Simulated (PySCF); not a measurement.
# Methyl cyclopropyl ketone (C₅H₈O): geometry, NMR shifts, spin-spin couplings, electronic excitations and core binding energies

Aim: predict the NMR shifts, spin-spin couplings, electronic excitations and core binding energies of Methyl cyclopropyl ketone (C₅H₈O) (`CC(=O)C1CC1`).

The runs use PySCF 2.14.0, with density-fitted response routines of our own; the level of theory stands in each step. All values are computed, except where a source is named. Atoms are numbered from 0 throughout.

## 1. Starting geometry

14 atoms, charge 0, multiplicity 1; geometry from: MMFF94s. The atoms were then displaced at random by about 0.03 Å, so the start is not that level's minimum.

Bonds of the start (Å): C0–C1 1.55, C1–O2 1.21, C1–C3 1.41, C3–C4 1.58, C4–C5 1.46, C5–C3 1.60, C0–H6 1.09, C0–H7 1.03, C0–H8 1.19, C3–H9 1.03, C4–H10 1.14, C4–H11 1.08, C5–H12 1.07, C5–H13 1.08.

## 2. Optimising the geometry at PBE0-D3(BJ)/def2-SVP

What the job is given:

```
{"job": {"xc": "PBE0", "basis": "def2-SVP", "d3": "d3bj", "grid": 1, "shake": 0.03, "kind": "geom"}, "charge": 0, "multiplicity": 1}
C      2.228040    -0.031470    -0.323980
C      0.824670    -0.402610     0.214120
O      0.672870    -1.222220     1.093710
C     -0.256070     0.261110    -0.404570
C     -1.574060     0.548920     0.421530
C     -1.645340    -0.517210    -0.573670
H      2.243540    -0.199400    -1.401330
H      3.019260    -0.466880     0.164880
H      2.290530     1.136130    -0.127190
H     -0.136220     0.961450    -1.150230
H     -1.578280     0.275630     1.526770
H     -2.088350     1.488770     0.270090
H     -1.750060    -1.522810    -0.231190
H     -2.269960    -0.353220    -1.440690
```

On the command line:

```
$ OMP_NUM_THREADS=1 python probes_run.py task.json out
```

One launch serves the whole session: the jobs run in the order shown.

**Question.** This job is followed by: GIAO PBE0/pcSseg-1 NMR shielding, non-relativistic, gas phase; B3LYP/pcJ-1 indirect spin-spin coupling, non-relativistic, gas phase; TDDFT B3LYP/def2-SVPD, vertical, gas phase, core orbitals frozen in the response; GIAO PBE/pcSseg-2 NMR shielding, non-relativistic, gas phase; delta-SCF UKS SCAN, pcX-2 on the ionised atom, pcseg-1 elsewhere, spin-free X2C. What will the session give for the following? point group; rotational constants (main isotopes); 13C shifts against TMS (PBE0/pcSseg-1, means over atoms taken as alike); 1H shifts against TMS (PBE0/pcSseg-1, means over atoms taken as alike); 17O shifts against H2O (PBE0/pcSseg-1); largest coupling of the table (B3LYP/pcJ-1); lowest singlet (B3LYP/def2-SVPD); brightest single state of those computed; lowest triplet; vertical ionisation energy (ΔSCF); C1s binding energies, SCAN/pcX-2; O1s binding energies, SCAN/pcX-2; range of the shift of O2.

The runs gave:

| quantity | value |
| --- | --- |
| point group | C1 |
| rotational constants (main isotopes) | 7.24, 2.65, 2.31 GHz |
| 13C shifts against TMS (PBE0/pcSseg-1, means over atoms taken as alike) | 211.2, 33.0, 20.8, 13.7 ppm |
| 1H shifts against TMS (PBE0/pcSseg-1, means over atoms taken as alike) | 2.24, 1.53, 0.97, 0.75 ppm |
| 17O shifts against H2O (PBE0/pcSseg-1) | 616.4 ppm |
| measured, and computed on the same scale | C3 δ 20.1, 20.8; C4 δ 9.6, 13.7; H9 δ 1.83, 1.53 ppm |
| largest coupling of the table (B3LYP/pcJ-1) | 1J(C,H) C4–H10, 175.9 Hz |
| lowest singlet (B3LYP/def2-SVPD) | 4.53 eV (273 nm), f = 0.000 |
| brightest single state of those computed | state 3, 6.90 eV, f = 0.148 |
| lowest triplet | 4.02 eV |
| vertical ionisation energy (ΔSCF) | 9.45 eV |
| C1s binding energies, SCAN/pcX-2 | C1 293.14, C0 290.97, C3 290.90, C4 290.89 eV |
| O1s binding energies, SCAN/pcX-2 | O2 537.23 eV |
| range of the shift of O2 | 591.8 to 616.4 ppm |

In words: The start was shaken at random, so part of the energy gained undoes that. Over 7 steps the energy fell by 0.749 eV; of the close pairs, C3–C5 changed most, 1.601 to 1.514 Å. No frequency check was run at this level, so the end point may be a saddle. The most deshielded carbon is C1 (ketone carbonyl carbon), at 211.2 ppm: low-lying n→π* states of the double bond to the heteroatom give a large paramagnetic term (-274 ppm). The most deshielded hydrogen is H6, H7, H8 (mean) (hydrogen on a methyl carbon α to a carbonyl), at 2.24 ppm: α to C=O. At PBE0/pcSseg-1: The widest tensor belongs to O2: span 1193 ppm, with a paramagnetic part of -684 ppm. Vibration, temperature and solvent are missing from the calculation, and it holds one conformer, so part of the miss against the measured shifts is not the functional's. In the run at B3LYP/pcJ-1, the largest coupling of the table is C4–H10 (mean over like pairs), 175.9 Hz, of which the Fermi-contact term gives 174.6 Hz. Couplings across rotatable bonds belong to this one conformer; where others are populated, the observed values are averages. The 3 measured couplings differ from the computed sizes by 0.4 Hz on average; vibrational averaging and surroundings are not included. The first singlet state (HOMO→LUMO 0.99) lies at 4.53 eV and is dark; of the 10 states computed, the strongest absorption comes from state 3 at 6.90 eV. The lowest triplet lies 0.52 eV below the lowest singlet (triplets in Tamm-Dancoff, singlets in full TDDFT). The dipole moment, 2.99 D, compares with 2.62 D measured (one conformer here). The C1s levels kept as sound span 2.25 eV, from C4 (three-membered-ring carbon) up to C1 (ketone carbonyl carbon).

**Sources of the measured values.**

From Pretsch, Buehlmann, Badertscher, Structure Determination of Organic Compounds, 4th ed. (2009), for a solution: 13C shift of C3 against TMS 20.1 ppm; 13C shift of C4, C5 against TMS 9.6 ppm; 1H shift of H9 against TMS 1.83 ppm.

NIST CCCBDB Release 22 (SRD 101), experimental dipoles reports, for the gas: dipole moment 2.62 D.

Time and hardware: 6 timed runs behind this (inputs of 14 atoms) needed 9 to 45 s of wall time each (median 27 s), on one thread of Intel Xeon 6975P-C. Among them: PBE0/pcSseg-1 NMR shielding, 9 s; B3LYP/pcJ-1 indirect spin-spin coupling, 22 s; PBE0-D3(BJ)/def2-SVP geometry optimisation, 29 s; TDDFT B3LYP/def2-SVPD, 31 s; PBE/pcSseg-2 NMR shielding, 45 s. The times give a sense of scale, and aren't a controlled comparison. The hosts were shared with other jobs.
